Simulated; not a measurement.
# CH2Mg (triplet): inputs that go wrong at distance C1–Mg2 = 1.629 Å

2 inputs are run for CH2Mg (triplet) as typed; the log has to tell whether the result can be used and what must change.

Program: an electronic-structure code, Gaussian basis. Level of theory: the settings change from run to run. These are calculated values, not measurements.

32 further runs of the same task are left out: 16 for a known fault of the program, 13 that didn't finish, 3 set aside as unsound or not needed. Runs told in other sessions of the task aren't counted.

## (1) What is computed

The geometry derives from a PBE0/def2-TZVP stationary point (not a proven minimum). One bond is set to the value named and the two fragments are kept rigid.

4 atoms, charge 0, spin multiplicity 3.

Atoms are counted from 1 here; the program's logs count them from 0.

Bond lengths: C1–Mg2 1.629 Å, C1–H3 1.089 Å, Mg2–H4 1.696 Å. Angles: Mg2–C1–H3 180.0°, C1–Mg2–H4 180.0°.

## (2) Input 1

Input file in.yaml:

```yaml
crystal:
  periodic: [false, false, false]
  atoms:
    - {symbol: C, position_ang: [0.000000, 0.000000, 0.966414]}
    - {symbol: Mg, position_ang: [0.000000, 0.000000, -0.662585]}
    - {symbol: H, position_ang: [0.000000, 0.000000, 2.055199]}
    - {symbol: H, position_ang: [0.000000, 0.000000, -2.359028]}
basis:
  gaussian: {orbitals: 6-31G}
magnetization: {spin_polarized: false, initial_magnetization: 2}
correlation: {method: sc_nevpt2, electrons: outside_noble_gas}
accuracy: high
output: {forces: true}
```

Run with:

```
$ dft run in.yaml --threads 1 --pin off --events-out ev --progress --plain --max-ram 2393MiB
```

Output:

```text
Error: this correlation method needs an active space: name one as the reference
```

It took 0.03 s on 1 thread of Arm Neoverse V1, shared host.

Diagnosis: The run was refused. This method needs an active space and has none. To mend it, add an active_space block.

## (3) Input 2

Input file in.yaml:

```yaml
crystal:
  periodic: [false, false, false]
  atoms:
    - {symbol: C, position_ang: [0.000000, 0.000000, 0.966414]}
    - {symbol: Mg, position_ang: [0.000000, 0.000000, -0.662585]}
    - {symbol: H, position_ang: [0.000000, 0.000000, 2.055199]}
    - {symbol: H, position_ang: [0.000000, 0.000000, -2.359028]}
basis:
  gaussian: {orbitals: 6-31G}
magnetization: {spin_polarized: false, initial_magnetization: 2}
correlation: {active_space: {ras: {orbitals: [7, 2, 15], electrons: 13, max_holes: 2, max_particles: 2}, fixed_orbitals: true}}
```

Launched as before.

Output:

```text
Functional definition: HF
  name "HF"
  cite "Fock, Z. Phys. 61, 126 (1930) doi:10.1007/BF01340294"
  parent pbe
  exchange = exact_x
  correlation = 0
323 factors; integrals over basis functions are off by at most 2.4e-4 eV
mean field evaluation 1: about -6487.5201 eV, gradient 1.0e1 eV
mean field evaluation 2: about -6487.5533 eV, gradient 1.0e1 eV
mean field evaluation 4: about -6488.0812 eV, gradient 7.4e-1 eV
mean field evaluation 8: about -6488.0836 eV, gradient 4.0e-5 eV
mean field -6488.08359694 eV, -238.4326744066 hartree, gradient 2.8e-6 eV, S^2 2.000000; 0 other end points of the search recorded, 0 dependent functions left out
reference -6488.08359694 eV, -238.4326744066 hartree; 11, 9 occupied and 15, 17 virtual orbitals, 323 factors
Error: 13 electrons in 24 orbitals form no window around the highest filled level of the reference
```

Run time: 0.15 s. Hardware: 1 thread of Arm Neoverse V1, shared host.

Diagnosis: The run stopped with an error. The electron count of the restricted space is wrong. To mend it, count the correlated electrons again.

## (4) Summary

```tsv
input	level	ended	cause	time
1	'sc_nevpt2'/6-31G	refused	this method needs an active space and has none	0.03 s
2	CISD/6-31G	stopped by an error	the electron count of the restricted space is wrong	0.15 s
```

1 refused, 1 stopped by an error.
